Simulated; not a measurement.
# AlBH (quartet): wB97M-V, HSE06 over a scan of the distance B1–Al2, 6-31G

How well do these functionals follow the top wave-function level for AlBH (quartet) over a scan of the distance B1–Al2?

The runs use an electronic-structure code, Gaussian basis; 6-31G, all electrons in the functionals.

To be run: wB97M-V, HSE06, at 1.513 Å; 1.785 Å; 1.937 Å; 2.169 Å; 2.370 Å; 2.698 Å; 3.167 Å; 3.660 Å; 4.291 Å; 5.285 Å; 6.685 Å.

16 further runs of the same task are left out: 1 for a known fault of the program, 10 that didn't finish, 5 set aside as unsound or not needed.

### 1 What is computed

The geometry derives from a PBE0/def2-TZVP stationary point (not a proven minimum). One bond is set to the value named and the two fragments are kept rigid.

3 atoms, charge 0, spin multiplicity 4.

Atoms are counted from 1 here; the program's logs count them from 0.

Bond lengths: B1–Al2 1.937 Å, Al2–H3 1.577 Å. Angles: B1–Al2–H3 180.0°.

No dispersion term is added; wB97M-V holds VV10 nonlocal correlation. HSE06 is the plane-wave form.

The geometry shown and the zero of energy belong to the point 1.937 Å. The yardstick, FCI, and other wave-function levels (R restricted, U unrestricted, valence and pair active spaces) come from earlier runs.

### 2 wB97M-V, 1.513 Å

File in.yaml:

```yaml
crystal:
  periodic: [false, false, false]
  atoms:
    - {symbol: B, position_ang: [0.000000, 0.000000, -1.534333]}
    - {symbol: Al, position_ang: [0.000000, 0.000000, -0.021333]}
    - {symbol: H, position_ang: [0.000000, 0.000000, 1.555667]}
basis:
  gaussian: {orbitals: 6-31G}
magnetization: {spin_polarized: true, initial_magnetization: 3}
hamiltonian: {xc: {name: wB97M-V}}
output: {orbitals: {seedname: orbitals}}
```

On the command line:

```console
> dft run in.yaml --threads 1 --pin off --events-out ev --progress --plain --max-ram 2393MiB
```

What it wrote (excerpt; [...] marks lines left out):

```text
Functional definition: wB97M-V
  name "wB97M-V"
  cite "Mardirossian & Head-Gordon, J. Chem. Phys. 144, 214110 (2016) doi:10.1063/1.4952647"
  cite "Becke, J. Chem. Phys. 107, 8554 (1997) doi:10.1063/1.475007"
  cite "Vydrov & Van Voorhis, J. Chem. Phys. 133, 244103 (2010) doi:10.1063/1.3521275"
  # Of w^i u^j: cxij and so on, Table III.
[...]
  gx(w, u) = 1 - cx + cx01*u + cx10*w
  gss(w, u) = css00 + css04*u^4 + css10*w + css20*w^2 + css43*w^4*u^3
  gos(w, u) = cos00 + cos10*w + (cos20 + cos21*u)*w^2 + (cos60 + cos61*u)*w^6
[...]
      + integral(e_c_pw_mod_opposite_spin*gos(b97_w_opposite, b97_u_opposite)) + vv10(b, c)
296 factors; integrals over basis functions are off by at most 1.0e-4 eV
121 factors; integrals over basis functions are off by at most 3.9e-6 eV
[...]
mean field -7279.06184930 eV, -267.5005890364 hartree, gradient 1.8e-5 eV, S^2 3.750583; 0 other end points of the search recorded, 0 dependent functions left out
reference -7279.06188935 eV, -267.5005905082 hartree; 11, 8 occupied and 13, 16 virtual orbitals, 296 factors
Total energy: -7279.06188935 eV, -267.5005905082 hartree
```

Wall time 4.9 s (1 thread of Arm Neoverse N1, shared host).

From the report: ⟨S²⟩ of the determinant 3.751 (pure quartet: 3.75).

### 3 wB97M-V, 1.785 Å

File in.yaml:

```yaml
crystal:
  periodic: [false, false, false]
  atoms:
    - {symbol: B, position_ang: [0.000000, 0.000000, 1.715667]}
    - {symbol: Al, position_ang: [0.000000, 0.000000, -0.069333]}
    - {symbol: H, position_ang: [0.000000, 0.000000, -1.646333]}
basis:
  gaussian: {orbitals: 6-31G}
magnetization: {spin_polarized: true, initial_magnetization: 3}
hamiltonian: {xc: {name: wB97M-V}}
output: {orbitals: {seedname: orbitals}}
```

The command is unchanged.

What it wrote (excerpt; [...] marks lines left out):

```text
Functional definition: wB97M-V
  name "wB97M-V"
  cite "Mardirossian & Head-Gordon, J. Chem. Phys. 144, 214110 (2016) doi:10.1063/1.4952647"
  cite "Becke, J. Chem. Phys. 107, 8554 (1997) doi:10.1063/1.475007"
  cite "Vydrov & Van Voorhis, J. Chem. Phys. 133, 244103 (2010) doi:10.1063/1.3521275"
  # Of w^i u^j: cxij and so on, Table III.
[...]
  gx(w, u) = 1 - cx + cx01*u + cx10*w
  gss(w, u) = css00 + css04*u^4 + css10*w + css20*w^2 + css43*w^4*u^3
  gos(w, u) = cos00 + cos10*w + (cos20 + cos21*u)*w^2 + (cos60 + cos61*u)*w^6
[...]
      + integral(e_c_pw_mod_opposite_spin*gos(b97_w_opposite, b97_u_opposite)) + vv10(b, c)
296 factors; integrals over basis functions are off by at most 1.2e-4 eV
121 factors; integrals over basis functions are off by at most 4.3e-6 eV
[...]
mean field -7281.82821006 eV, -267.6022509194 hartree, gradient 3.6e-5 eV, S^2 3.750570; 0 other end points of the search recorded, 0 dependent functions left out
reference -7281.82824909 eV, -267.6022523537 hartree; 11, 8 occupied and 13, 16 virtual orbitals, 296 factors
Total energy: -7281.82824909 eV, -267.6022523537 hartree
```

It took 5.5 s on 1 thread of Arm Neoverse N1, shared host.

From the report: ⟨S²⟩ of the determinant 3.751 (pure quartet: 3.75).

### 4 wB97M-V, 1.937 Å

File in.yaml:

```yaml
crystal:
  periodic: [false, false, false]
  atoms:
    - {symbol: B, position_ang: [0.000000, 0.000000, 1.817000]}
    - {symbol: Al, position_ang: [0.000000, 0.000000, -0.120000]}
    - {symbol: H, position_ang: [0.000000, 0.000000, -1.697000]}
basis:
  gaussian: {orbitals: 6-31G}
magnetization: {spin_polarized: true, initial_magnetization: 3}
hamiltonian: {xc: {name: wB97M-V}}
output: {orbitals: {seedname: orbitals}}
```

Launched as before.

What it wrote (excerpt; [...] marks lines left out):

```text
Functional definition: wB97M-V
  name "wB97M-V"
  cite "Mardirossian & Head-Gordon, J. Chem. Phys. 144, 214110 (2016) doi:10.1063/1.4952647"
  cite "Becke, J. Chem. Phys. 107, 8554 (1997) doi:10.1063/1.475007"
  cite "Vydrov & Van Voorhis, J. Chem. Phys. 133, 244103 (2010) doi:10.1063/1.3521275"
  # Of w^i u^j: cxij and so on, Table III.
[...]
  gx(w, u) = 1 - cx + cx01*u + cx10*w
  gss(w, u) = css00 + css04*u^4 + css10*w + css20*w^2 + css43*w^4*u^3
  gos(w, u) = cos00 + cos10*w + (cos20 + cos21*u)*w^2 + (cos60 + cos61*u)*w^6
[...]
      + integral(e_c_pw_mod_opposite_spin*gos(b97_w_opposite, b97_u_opposite)) + vv10(b, c)
296 factors; integrals over basis functions are off by at most 1.3e-4 eV
121 factors; integrals over basis functions are off by at most 5.8e-6 eV
[...]
mean field -7282.11134136 eV, -267.6126558026 hartree, gradient 4.3e-5 eV, S^2 3.750736; 0 other end points of the search recorded, 0 dependent functions left out
reference -7282.11138009 eV, -267.6126572259 hartree; 11, 8 occupied and 13, 16 virtual orbitals, 296 factors
Total energy: -7282.11138009 eV, -267.6126572259 hartree
```

Wall time 5.5 s (1 thread of Arm Neoverse N1, shared host).

From the report: ⟨S²⟩ of the determinant 3.751 (pure quartet: 3.75).

### 5 wB97M-V, 2.169 Å

File in.yaml:

```yaml
crystal:
  periodic: [false, false, false]
  atoms:
    - {symbol: B, position_ang: [0.000000, 0.000000, 1.971667]}
    - {symbol: Al, position_ang: [0.000000, 0.000000, -0.197333]}
    - {symbol: H, position_ang: [0.000000, 0.000000, -1.774333]}
basis:
  gaussian: {orbitals: 6-31G}
magnetization: {spin_polarized: true, initial_magnetization: 3}
hamiltonian: {xc: {name: wB97M-V}}
output: {orbitals: {seedname: orbitals}}
```

Same command.

What it wrote (excerpt; [...] marks lines left out):

```text
Functional definition: wB97M-V
  name "wB97M-V"
  cite "Mardirossian & Head-Gordon, J. Chem. Phys. 144, 214110 (2016) doi:10.1063/1.4952647"
  cite "Becke, J. Chem. Phys. 107, 8554 (1997) doi:10.1063/1.475007"
  cite "Vydrov & Van Voorhis, J. Chem. Phys. 133, 244103 (2010) doi:10.1063/1.3521275"
  # Of w^i u^j: cxij and so on, Table III.
[...]
  gx(w, u) = 1 - cx + cx01*u + cx10*w
  gss(w, u) = css00 + css04*u^4 + css10*w + css20*w^2 + css43*w^4*u^3
  gos(w, u) = cos00 + cos10*w + (cos20 + cos21*u)*w^2 + (cos60 + cos61*u)*w^6
[...]
      + integral(e_c_pw_mod_opposite_spin*gos(b97_w_opposite, b97_u_opposite)) + vv10(b, c)
296 factors; integrals over basis functions are off by at most 1.4e-4 eV
121 factors; integrals over basis functions are off by at most 6.4e-6 eV
[...]
mean field -7281.76559166 eV, -267.5999497355 hartree, gradient 5.1e-5 eV, S^2 3.751746; 0 other end points of the search recorded, 0 dependent functions left out
reference -7281.76563008 eV, -267.5999511474 hartree; 11, 8 occupied and 13, 16 virtual orbitals, 296 factors
Total energy: -7281.76563008 eV, -267.5999511474 hartree
```

It took 6 s on 1 thread of Arm Neoverse N1, shared host.

From the report: ⟨S²⟩ of the determinant 3.752 (pure quartet: 3.75).

From 1.937 Å: +8.0 kcal/mol.

### 6 wB97M-V, 2.370 Å

File in.yaml:

```yaml
crystal:
  periodic: [false, false, false]
  atoms:
    - {symbol: B, position_ang: [0.000000, 0.000000, 2.105667]}
    - {symbol: Al, position_ang: [0.000000, 0.000000, -0.264333]}
    - {symbol: H, position_ang: [0.000000, 0.000000, -1.841333]}
basis:
  gaussian: {orbitals: 6-31G}
magnetization: {spin_polarized: true, initial_magnetization: 3}
hamiltonian: {xc: {name: wB97M-V}}
output: {forces: true, orbitals: {seedname: orbitals}}
```

The command is unchanged.

What it wrote (excerpt; [...] marks lines left out):

```text
Functional definition: wB97M-V
  name "wB97M-V"
  cite "Mardirossian & Head-Gordon, J. Chem. Phys. 144, 214110 (2016) doi:10.1063/1.4952647"
  cite "Becke, J. Chem. Phys. 107, 8554 (1997) doi:10.1063/1.475007"
  cite "Vydrov & Van Voorhis, J. Chem. Phys. 133, 244103 (2010) doi:10.1063/1.3521275"
  # Of w^i u^j: cxij and so on, Table III.
[...]
  gx(w, u) = 1 - cx + cx01*u + cx10*w
  gss(w, u) = css00 + css04*u^4 + css10*w + css20*w^2 + css43*w^4*u^3
  gos(w, u) = cos00 + cos10*w + (cos20 + cos21*u)*w^2 + (cos60 + cos61*u)*w^6
[...]
      + integral(e_c_pw_mod_opposite_spin*gos(b97_w_opposite, b97_u_opposite)) + vv10(b, c)
296 factors; integrals over basis functions are off by at most 1.4e-4 eV
121 factors; integrals over basis functions are off by at most 7.2e-6 eV
[...]
mean field -7281.14178834 eV, -267.5770253865 hartree, gradient 2.9e-5 eV, S^2 3.754424; 1 other end points of the search recorded, 0 dependent functions left out
[...]
reference -7281.14182648 eV, -267.5770267879 hartree; 11, 8 occupied and 13, 16 virtual orbitals, 296 factors
Total energy: -7281.14182648 eV, -267.5770267879 hartree
Atom 0 at     0.000000     0.000000     2.105667 Å, force    -0.000000    -0.000000    -3.364338 eV/Å
Atom 1 at     0.000000     0.000000    -0.264333 Å, force     0.000000     0.000000     3.511740 eV/Å
Atom 2 at     0.000000     0.000000    -1.841333 Å, force    -0.000000    -0.000000    -0.147401 eV/Å
Dipole moment:    -0.000000     0.000000    -0.303827 e Å
```

Run time: 7.5 s. Hardware: 1 thread of Arm Neoverse N1, shared host.

From the report: ⟨S²⟩ of the determinant 3.754 (pure quartet: 3.75).

From 1.937 Å: +22.4 kcal/mol.

### 7 wB97M-V, 2.698 Å

File in.yaml:

```yaml
crystal:
  periodic: [false, false, false]
  atoms:
    - {symbol: B, position_ang: [0.000000, 0.000000, 2.324333]}
    - {symbol: Al, position_ang: [0.000000, 0.000000, -0.373667]}
    - {symbol: H, position_ang: [0.000000, 0.000000, -1.950667]}
basis:
  gaussian: {orbitals: 6-31G}
magnetization: {spin_polarized: true, initial_magnetization: 3}
hamiltonian: {xc: {name: wB97M-V}}
output: {orbitals: {seedname: orbitals}}
```

Same command.

What it wrote (excerpt; [...] marks lines left out):

```text
Functional definition: wB97M-V
  name "wB97M-V"
  cite "Mardirossian & Head-Gordon, J. Chem. Phys. 144, 214110 (2016) doi:10.1063/1.4952647"
  cite "Becke, J. Chem. Phys. 107, 8554 (1997) doi:10.1063/1.475007"
  cite "Vydrov & Van Voorhis, J. Chem. Phys. 133, 244103 (2010) doi:10.1063/1.3521275"
  # Of w^i u^j: cxij and so on, Table III.
[...]
  gx(w, u) = 1 - cx + cx01*u + cx10*w
  gss(w, u) = css00 + css04*u^4 + css10*w + css20*w^2 + css43*w^4*u^3
  gos(w, u) = cos00 + cos10*w + (cos20 + cos21*u)*w^2 + (cos60 + cos61*u)*w^6
[...]
      + integral(e_c_pw_mod_opposite_spin*gos(b97_w_opposite, b97_u_opposite)) + vv10(b, c)
296 factors; integrals over basis functions are off by at most 1.5e-4 eV
121 factors; integrals over basis functions are off by at most 8.1e-6 eV
[...]
mean field -7280.09194645 eV, -267.5384444084 hartree, gradient 4.6e-6 eV, S^2 3.760382; 2 other end points of the search recorded, 0 dependent functions left out
reference -7280.09198403 eV, -267.5384457896 hartree; 11, 8 occupied and 13, 16 virtual orbitals, 296 factors
Total energy: -7280.09198403 eV, -267.5384457896 hartree
```

Run time: 11 s. Hardware: 1 thread of Arm Neoverse N1, shared host.

From the report: ⟨S²⟩ of the determinant 3.760 (pure quartet: 3.75).

From 1.937 Å: +46.6 kcal/mol.

### 8 wB97M-V, 3.167 Å

File in.yaml:

```yaml
crystal:
  periodic: [false, false, false]
  atoms:
    - {symbol: B, position_ang: [0.000000, 0.000000, 2.637000]}
    - {symbol: Al, position_ang: [0.000000, 0.000000, -0.530000]}
    - {symbol: H, position_ang: [0.000000, 0.000000, -2.107000]}
basis:
  gaussian: {orbitals: 6-31G}
magnetization: {spin_polarized: true, initial_magnetization: 3}
hamiltonian: {xc: {name: wB97M-V}}
output: {forces: true, orbitals: {seedname: orbitals}}
```

Same command.

What it wrote (excerpt; [...] marks lines left out):

```text
Functional definition: wB97M-V
  name "wB97M-V"
  cite "Mardirossian & Head-Gordon, J. Chem. Phys. 144, 214110 (2016) doi:10.1063/1.4952647"
  cite "Becke, J. Chem. Phys. 107, 8554 (1997) doi:10.1063/1.475007"
  cite "Vydrov & Van Voorhis, J. Chem. Phys. 133, 244103 (2010) doi:10.1063/1.3521275"
  # Of w^i u^j: cxij and so on, Table III.
[...]
  gx(w, u) = 1 - cx + cx01*u + cx10*w
  gss(w, u) = css00 + css04*u^4 + css10*w + css20*w^2 + css43*w^4*u^3
  gos(w, u) = cos00 + cos10*w + (cos20 + cos21*u)*w^2 + (cos60 + cos61*u)*w^6
[...]
      + integral(e_c_pw_mod_opposite_spin*gos(b97_w_opposite, b97_u_opposite)) + vv10(b, c)
296 factors; integrals over basis functions are off by at most 1.5e-4 eV
121 factors; integrals over basis functions are off by at most 9.1e-6 eV
[...]
mean field -7279.27564923 eV, -267.5084460390 hartree, gradient 2.1e-6 eV, S^2 3.755816; 3 other end points of the search recorded, 0 dependent functions left out
[...]
reference -7279.27568774 eV, -267.5084474542 hartree; 11, 8 occupied and 13, 16 virtual orbitals, 296 factors
Total energy: -7279.27568774 eV, -267.5084474542 hartree
Atom 0 at     0.000000     0.000000     2.637000 Å, force    -0.000000     0.000000    -0.884078 eV/Å
Atom 1 at     0.000000     0.000000    -0.530000 Å, force     0.000000    -0.000000     1.377536 eV/Å
Atom 2 at     0.000000     0.000000    -2.107000 Å, force    -0.000000     0.000000    -0.493458 eV/Å
Dipole moment:    -0.000000    -0.000000    -0.006332 e Å
```

It took 14 s on 1 thread of Arm Neoverse N1, shared host.

From the report: ⟨S²⟩ of the determinant 3.756 (pure quartet: 3.75).

From 1.937 Å: +65.4 kcal/mol.

### 9 wB97M-V, 3.660 Å

File in.yaml:

```yaml
crystal:
  periodic: [false, false, false]
  atoms:
    - {symbol: B, position_ang: [0.000000, 0.000000, 2.965667]}
    - {symbol: Al, position_ang: [0.000000, 0.000000, -0.694333]}
    - {symbol: H, position_ang: [0.000000, 0.000000, -2.271333]}
basis:
  gaussian: {orbitals: 6-31G}
magnetization: {spin_polarized: true, initial_magnetization: 3}
hamiltonian: {xc: {name: wB97M-V}}
output: {forces: true, orbitals: {seedname: orbitals}}
```

The command is unchanged.

What it wrote (excerpt; [...] marks lines left out):

```text
Functional definition: wB97M-V
  name "wB97M-V"
  cite "Mardirossian & Head-Gordon, J. Chem. Phys. 144, 214110 (2016) doi:10.1063/1.4952647"
  cite "Becke, J. Chem. Phys. 107, 8554 (1997) doi:10.1063/1.475007"
  cite "Vydrov & Van Voorhis, J. Chem. Phys. 133, 244103 (2010) doi:10.1063/1.3521275"
  # Of w^i u^j: cxij and so on, Table III.
[...]
  gx(w, u) = 1 - cx + cx01*u + cx10*w
  gss(w, u) = css00 + css04*u^4 + css10*w + css20*w^2 + css43*w^4*u^3
  gos(w, u) = cos00 + cos10*w + (cos20 + cos21*u)*w^2 + (cos60 + cos61*u)*w^6
[...]
      + integral(e_c_pw_mod_opposite_spin*gos(b97_w_opposite, b97_u_opposite)) + vv10(b, c)
296 factors; integrals over basis functions are off by at most 1.5e-4 eV
121 factors; integrals over basis functions are off by at most 9.8e-6 eV
[...]
mean field -7279.03154424 eV, -267.4994753461 hartree, gradient 5.6e-6 eV, S^2 3.752881; 2 other end points of the search recorded, 0 dependent functions left out
[...]
reference -7279.03158431 eV, -267.4994768187 hartree; 11, 8 occupied and 13, 16 virtual orbitals, 296 factors
Total energy: -7279.03158431 eV, -267.4994768187 hartree
Atom 0 at     0.000000     0.000000     2.965667 Å, force    -0.000000    -0.000000    -0.242429 eV/Å
Atom 1 at     0.000000     0.000000    -0.694333 Å, force     0.000000     0.000000     0.803987 eV/Å
Atom 2 at     0.000000     0.000000    -2.271333 Å, force    -0.000000     0.000000    -0.561558 eV/Å
Dipole moment:    -0.000000    -0.000000     0.088708 e Å
```

Wall time 11 s (1 thread of Arm Neoverse N1, shared host).

From the report: ⟨S²⟩ of the determinant 3.753 (pure quartet: 3.75).

From 1.937 Å: +71.0 kcal/mol.

### 10 wB97M-V, 4.291 Å

File in.yaml:

```yaml
crystal:
  periodic: [false, false, false]
  atoms:
    - {symbol: B, position_ang: [0.000000, 0.000000, 3.386333]}
    - {symbol: Al, position_ang: [0.000000, 0.000000, -0.904667]}
    - {symbol: H, position_ang: [0.000000, 0.000000, -2.481667]}
basis:
  gaussian: {orbitals: 6-31G}
magnetization: {spin_polarized: true, initial_magnetization: 3}
hamiltonian: {xc: {name: wB97M-V}}
output: {orbitals: {seedname: orbitals}}
```

Same command.

What it wrote (excerpt; [...] marks lines left out):

```text
Functional definition: wB97M-V
  name "wB97M-V"
  cite "Mardirossian & Head-Gordon, J. Chem. Phys. 144, 214110 (2016) doi:10.1063/1.4952647"
  cite "Becke, J. Chem. Phys. 107, 8554 (1997) doi:10.1063/1.475007"
  cite "Vydrov & Van Voorhis, J. Chem. Phys. 133, 244103 (2010) doi:10.1063/1.3521275"
  # Of w^i u^j: cxij and so on, Table III.
[...]
  gx(w, u) = 1 - cx + cx01*u + cx10*w
  gss(w, u) = css00 + css04*u^4 + css10*w + css20*w^2 + css43*w^4*u^3
  gos(w, u) = cos00 + cos10*w + (cos20 + cos21*u)*w^2 + (cos60 + cos61*u)*w^6
[...]
      + integral(e_c_pw_mod_opposite_spin*gos(b97_w_opposite, b97_u_opposite)) + vv10(b, c)
296 factors; integrals over basis functions are off by at most 1.5e-4 eV
121 factors; integrals over basis functions are off by at most 1.1e-5 eV
[...]
mean field -7278.95474318 eV, -267.4966529590 hartree, gradient 4.7e-6 eV, S^2 3.752199; 2 other end points of the search recorded, 0 dependent functions left out
reference -7278.95478407 eV, -267.4966544619 hartree; 11, 8 occupied and 13, 16 virtual orbitals, 296 factors
Total energy: -7278.95478407 eV, -267.4966544619 hartree
```

It took 22 s on 1 thread of Arm Neoverse N1, shared host.

From the report: ⟨S²⟩ of the determinant 3.752 (pure quartet: 3.75).

From 1.937 Å: +72.8 kcal/mol.

### 11 wB97M-V, 5.285 Å

File in.yaml:

```yaml
crystal:
  periodic: [false, false, false]
  atoms:
    - {symbol: B, position_ang: [0.000000, 0.000000, 4.049000]}
    - {symbol: Al, position_ang: [0.000000, 0.000000, -1.236000]}
    - {symbol: H, position_ang: [0.000000, 0.000000, -2.813000]}
basis:
  gaussian: {orbitals: 6-31G}
magnetization: {spin_polarized: true, initial_magnetization: 3}
hamiltonian: {xc: {name: wB97M-V}}
output: {orbitals: {seedname: orbitals}}
```

The command is unchanged.

What it wrote (excerpt; [...] marks lines left out):

```text
Functional definition: wB97M-V
  name "wB97M-V"
  cite "Mardirossian & Head-Gordon, J. Chem. Phys. 144, 214110 (2016) doi:10.1063/1.4952647"
  cite "Becke, J. Chem. Phys. 107, 8554 (1997) doi:10.1063/1.475007"
  cite "Vydrov & Van Voorhis, J. Chem. Phys. 133, 244103 (2010) doi:10.1063/1.3521275"
  # Of w^i u^j: cxij and so on, Table III.
[...]
  gx(w, u) = 1 - cx + cx01*u + cx10*w
  gss(w, u) = css00 + css04*u^4 + css10*w + css20*w^2 + css43*w^4*u^3
  gos(w, u) = cos00 + cos10*w + (cos20 + cos21*u)*w^2 + (cos60 + cos61*u)*w^6
[...]
      + integral(e_c_pw_mod_opposite_spin*gos(b97_w_opposite, b97_u_opposite)) + vv10(b, c)
296 factors; integrals over basis functions are off by at most 3.3e-4 eV
121 factors; integrals over basis functions are off by at most 1.2e-5 eV
[...]
mean field -7278.94682090 eV, -267.4963618207 hartree, gradient 1.5e-6 eV, S^2 3.752124; 3 other end points of the search recorded, 0 dependent functions left out
reference -7278.94686452 eV, -267.4963634238 hartree; 11, 8 occupied and 13, 16 virtual orbitals, 296 factors
Total energy: -7278.94686452 eV, -267.4963634238 hartree
```

It took 35 s on 1 thread of Arm Neoverse N1, shared host.

From the report: ⟨S²⟩ of the determinant 3.752 (pure quartet: 3.75).

From 1.937 Å: +73.0 kcal/mol.

### 12 wB97M-V, 6.685 Å

File in.yaml:

```yaml
crystal:
  periodic: [false, false, false]
  atoms:
    - {symbol: B, position_ang: [0.000000, 0.000000, -4.982333]}
    - {symbol: Al, position_ang: [0.000000, 0.000000, 1.702667]}
    - {symbol: H, position_ang: [0.000000, 0.000000, 3.279667]}
basis:
  gaussian: {orbitals: 6-31G}
magnetization: {spin_polarized: true, initial_magnetization: 3}
hamiltonian: {xc: {name: wB97M-V}}
output: {orbitals: {seedname: orbitals}}
```

Same command.

What it wrote (excerpt; [...] marks lines left out):

```text
Functional definition: wB97M-V
  name "wB97M-V"
  cite "Mardirossian & Head-Gordon, J. Chem. Phys. 144, 214110 (2016) doi:10.1063/1.4952647"
  cite "Becke, J. Chem. Phys. 107, 8554 (1997) doi:10.1063/1.475007"
  cite "Vydrov & Van Voorhis, J. Chem. Phys. 133, 244103 (2010) doi:10.1063/1.3521275"
  # Of w^i u^j: cxij and so on, Table III.
[...]
  gx(w, u) = 1 - cx + cx01*u + cx10*w
  gss(w, u) = css00 + css04*u^4 + css10*w + css20*w^2 + css43*w^4*u^3
  gos(w, u) = cos00 + cos10*w + (cos20 + cos21*u)*w^2 + (cos60 + cos61*u)*w^6
[...]
      + integral(e_c_pw_mod_opposite_spin*gos(b97_w_opposite, b97_u_opposite)) + vv10(b, c)
296 factors; integrals over basis functions are off by at most 1.5e-4 eV
121 factors; integrals over basis functions are off by at most 1.3e-5 eV
[...]
mean field -7278.92293073 eV, -267.4954838730 hartree, gradient 3.3e-6 eV, S^2 3.752138; 3 other end points of the search recorded, 0 dependent functions left out
reference -7278.92297676 eV, -267.4954855648 hartree; 11, 8 occupied and 13, 16 virtual orbitals, 296 factors
Total energy: -7278.92297676 eV, -267.4954855648 hartree
```

It took 32 s on 1 thread of Arm Neoverse N1, shared host.

From the report: ⟨S²⟩ of the determinant 3.752 (pure quartet: 3.75).

From 1.937 Å: +73.5 kcal/mol.

(Part 1 of 2 ends here.)
